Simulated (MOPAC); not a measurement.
**P2H4 (SMILES PP): PM6-D3H4**

What is the adiabatic ionisation energy of P2H4 at PM6-D3H4? 

The results are computed with MOPAC 23.2.5.

3 further runs of the same task are left out: 3 set aside as unsound or not needed.

**Measured values to compare with.**

From CRC Handbook of Chemistry and Physics, for the gas at 298.15 K: heat of formation 5 kcal/mol.

The results are compared with them further down.

## Step 1: Starting point

P2H4: 6 atoms, total charge 0, spin state singlet. As SMILES, `PP`. All atoms were displaced at random from a relaxed shape. The run starts from this shape.

Bond lengths: P1–P2 2.218 Å, P1–H3 1.403 Å, P1–H4 1.440 Å, P2–H5 1.430 Å, P2–H6 1.424 Å. Angles: P1–P2–H5 94.4°, P1–P2–H6 93.7°, P2–P1–H3 93.4°, P2–P1–H4 94.2°, H5–P2–H6 91.3°, H3–P1–H4 92.0°.

## Step 2: A structure relaxation at PM6-D3H4

File h4p2.mop:

```
PM6-D3H4 GNORM=0.01 DISP BONDS PRECISE EF CYCLES=300 AUX(PRECISION=6) THREADS=1
optimise of H4P2

P      0.349810    -1.046938    -0.077737
P     -0.366738     1.045799     0.079866
H     -0.516383    -1.507853     0.925357
H     -0.582472    -1.400550    -1.117228
H      0.507602     1.539402    -0.938702
H      0.570421     1.387796     1.095817
```

Command:

```sh
mopac h4p2.mop
```

h4p2.out:

```text
MOPAC v23.2.5
PM6-D3H4 CALCULATION RESULTS
[...]
 *  GNORM      - EXIT WHEN GRADIENT NORM DROPS BELOW 0.010
[...]
           Empirical Formula: H4 P2  =     6 atoms
      MOLECULAR POINT GROUP   :   C2h
[...]
 CYCLE:     1 TIME:   0.008 TIME LEFT:  2.00D  GRAD.:    74.491 HEAT:  2.913782
[...]
 CYCLE:    20 TIME:   0.000 TIME LEFT:  2.00D  GRAD.:     0.008 HEAT: -6.127999
[...]
     SCF FIELD WAS ACHIEVED
[...]
                              SUM =         -6.12800 KCAL/MOL = FINAL HEAT OF FORMATION
          TOTAL ENERGY            =       -340.19613 EV
          ELECTRONIC ENERGY       =       -765.28351 EV
          CORE-CORE REPULSION     =        425.08738 EV
          COSMO AREA              =         93.61 SQUARE ANGSTROMS
          COSMO VOLUME            =         76.60 CUBIC ANGSTROMS
          GRADIENT NORM           =          0.00820          =       0.00335 PER ATOM
          IONIZATION POTENTIAL    =          8.868791 EV
          HOMO LUMO ENERGIES (EV) =         -8.869  2.156
          NO. OF FILLED LEVELS    =          7
          MOLECULAR WEIGHT        =         65.9791         POINT GROUP:  C2h
[...]
                             CARTESIAN COORDINATES
   1    P        0.300075509    -1.060694868    -0.080896615
   2    P       -0.315270153     1.062321406     0.078245694
   3    H       -0.448326216    -1.634714493     1.031456946
   4    H       -0.509508497    -1.483902682    -1.217723659
   5    H        0.431273477     1.635929687    -1.035555210
   6    H        0.496120280     1.486151578     1.213563671
           Empirical Formula: H4 P2  =     6 atoms
      MOLECULAR POINT GROUP   :   C2h
[...]
              NET ATOMIC CHARGES AND DIPOLE CONTRIBUTIONS
  ATOM NO.   TYPE          CHARGE      No. of ELECS.   s-Pop       p-Pop       d-Pop
    1          P          -0.087225        5.0872     1.63517     3.43593     0.01612
    2          P          -0.087222        5.0872     1.63518     3.43592     0.01612
    3          H           0.043622        0.9564     0.95638
    4          H           0.043603        0.9564     0.95640
    5          H           0.043600        0.9564     0.95640
    6          H           0.043622        0.9564     0.95638
 DIPOLE           X         Y         Z       TOTAL
 POINT-CHG.    -0.000     0.000    -0.000     0.000
 HYBRID        -0.000     0.000    -0.003     0.003
 SUM           -0.000     0.000    -0.003     0.003
[...]
 * JOB ENDED NORMALLY *
[...]
```

Wall time 0.1 s (1 thread of Arm Neoverse N1, shared host).

Step by step:

```tsv
step	energy from the first frame kept (eV)	largest force (eV/Å)
0	0.0000	2.0809
1	-0.1477	2.4422
2	-0.2701	1.4661
3	-0.3253	1.0352
4	-0.3717	0.7361
5	-0.3853	0.4636
6	-0.3910	0.0795
7	-0.3915	0.0430
8	-0.3919	0.0509
9	-0.3920	0.0496
10	-0.3921	0.0121
11	-0.3921	0.0049
12	-0.3921	0.0034
13	-0.3921	0.0081
14	-0.3921	0.0071
15	-0.3921	0.0024
16	-0.3921	0.0011
17	-0.3921	0.0005
18	-0.3921	0.0003
19	-0.3921	0.0002
```

After the run. Bond lengths: P1–P2 2.216 Å, P1–H3 1.458 Å, P1–H4 1.458 Å, P2–H5 1.458 Å, P2–H6 1.458 Å. Angles: P1–P2–H5 100.4°, P1–P2–H6 100.4°, P2–P1–H3 100.4°, P2–P1–H4 100.4°, H5–P2–H6 101.3°, H3–P1–H4 101.3°.

## Step 3: The doublet cation: a geometry optimisation at PM6-D3H4

File calc.mop:

```
PM6-D3H4 DISP UHF CHARGE=1 CYCLES=300 DOUBLET GNORM=0.05 AUX(PRECISION=6) T=10M THREADS=1
H4P2

P      0.300076 1    -1.060695 1    -0.080897 1
P     -0.315270 1     1.062321 1     0.078246 1
H     -0.448326 1    -1.634714 1     1.031457 1
H     -0.509508 1    -1.483903 1    -1.217724 1
H      0.431273 1     1.635930 1    -1.035555 1
H      0.496120 1     1.486152 1     1.213564 1
```

Command:

```sh
mopac calc.mop
```

calc.out:

```text
MOPAC v23.2.5
PM6-D3H4 CALCULATION RESULTS
[...]
 *  GNORM      - EXIT WHEN GRADIENT NORM DROPS BELOW 0.050
[...]
           Empirical Formula: H4 P2  =     6 atoms
      MOLECULAR POINT GROUP   :   C2h
[...]
 CYCLE:     1 TIME:   0.008 TIME LEFT: 10.00M  GRAD.:    76.056 HEAT:  194.7732
[...]
 CYCLE:    14 TIME:   0.004 TIME LEFT: 10.00M  GRAD.:     0.018 HEAT:  186.7012
[...]
     SCF FIELD WAS ACHIEVED
[...]
                              SUM =        186.70116 KCAL/MOL = FINAL HEAT OF FORMATION
          TOTAL ENERGY            =       -331.82524 EV
          ELECTRONIC ENERGY       =       -758.13341 EV
          CORE-CORE REPULSION     =        426.30817 EV
          COSMO AREA              =         93.08 SQUARE ANGSTROMS
          COSMO VOLUME            =         75.27 CUBIC ANGSTROMS
          GRADIENT NORM           =          0.01803          =       0.00736 PER ATOM
          IONIZATION POTENTIAL    =         14.645174 EV
          ALPHA SOMO LUMO (EV)    =        -14.645 -4.018
          BETA  SOMO LUMO (EV)    =        -15.743 -7.785
          NO. OF ALPHA ELECTRONS  =          7
          NO. OF BETA  ELECTRONS  =          6
          MOLECULAR WEIGHT        =         65.9791         POINT GROUP:  C2h
[...]
                             CARTESIAN COORDINATES
   1    P        0.214573052    -1.041747560    -0.077197322
   2    P       -0.229774605     1.043402068     0.074541607
   3    H       -0.326841245    -1.728481281     1.086250465
   4    H       -0.391437872    -1.568418997    -1.291120722
   5    H        0.309704989     1.729046037    -1.090483161
   6    H        0.378174994     1.571161203     1.287121559
           Empirical Formula: H4 P2  =     6 atoms
      MOLECULAR POINT GROUP   :   C2h
[...]
              NET ATOMIC CHARGES AND DIPOLE CONTRIBUTIONS
  ATOM NO.   TYPE          CHARGE      No. of ELECS.   s-Pop       p-Pop       d-Pop
    1          P           0.246812        4.7532     1.49868     3.23649     0.01802
    2          P           0.246790        4.7532     1.49871     3.23648     0.01802
    3          H           0.126642        0.8734     0.87336
    4          H           0.126539        0.8735     0.87346
    5          H           0.126570        0.8734     0.87343
    6          H           0.126647        0.8734     0.87335
 DIPOLE           X         Y         Z       TOTAL
 POINT-CHG.     0.000     0.000    -0.001     0.001
 HYBRID        -0.000     0.000    -0.002     0.002
 SUM            0.000     0.000    -0.002     0.002
[...]
                    (S**2)  =    0.757505
[...]
 * JOB ENDED NORMALLY *
[...]
```

It took 0.1 s on 1 thread of Arm Neoverse N1, shared host.

Steps, from the record of the run:

```tsv
step	energy from the first frame kept (eV)	largest force (eV/Å)
0	0.0000	2.1827
1	-0.0514	2.8944
2	-0.2035	1.1535
3	-0.2927	0.8682
4	-0.3423	0.4277
5	-0.3493	0.1790
6	-0.3498	0.0373
7	-0.3499	0.0669
8	-0.3500	0.0346
9	-0.3500	0.0100
10	-0.3500	0.0063
11	-0.3500	0.0020
12	-0.3500	0.0016
13	-0.3500	0.0004
```

After the run. Bond lengths: P1–P2 2.137 Å, P1–H3 1.455 Å, P1–H4 1.455 Å, P2–H5 1.455 Å, P2–H6 1.456 Å. Angles: P1–P2–H5 109.0°, P1–P2–H6 109.0°, P2–P1–H3 109.0°, P2–P1–H4 109.0°, H5–P2–H6 110.0°, H3–P1–H4 109.9°.

## Step 4: Outcome

Level: PM6-D3H4.

```
                                                               quantity           value
                               run 1, PM6-D3H4: total energy at the end    -12.50198 Eh
                                         run 1, PM6-D3H4: dipole moment          0.00 D
                                           run 1, PM6-D3H4: HOMO energy        -8.87 eV
                                           run 1, PM6-D3H4: LUMO energy         2.16 eV
                                         run 1, PM6-D3H4: HOMO–LUMO gap        11.03 eV
                                     run 1, PM6-D3H4: dispersion energy    -0.40 kJ/mol
                                     run 1, PM6-D3H4: heat of formation   -6.1 kcal/mol
                                doublet cation: total energy at the end    -12.19435 Eh
                             doublet cation: HOMO energy (over α and β)       -14.64 eV
                             doublet cation: LUMO energy (over α and β)        -7.79 eV
                                      doublet cation: dispersion energy    -0.39 kJ/mol
                                      doublet cation: heat of formation  186.7 kcal/mol
                                                   doublet cation: ⟨S²⟩           0.758
adiabatic ionisation energy (to the doublet cation, no zero-point term)        8.362 eV
```

What this shows: The adiabatic ionisation energy (to the doublet cation, no zero-point term) is 8.36 eV (193 kcal/mol). The optimisation (run 1, PM6-D3H4) took 19 steps and changed the energy by -0.392 eV. The measured heat of formation at 298 K is 5.0 kcal/mol (CRC Handbook of Chemistry and Physics); the method is off by -11.1 kcal/mol. The optimisation (doublet cation) took 13 steps and changed the energy by -0.350 eV.
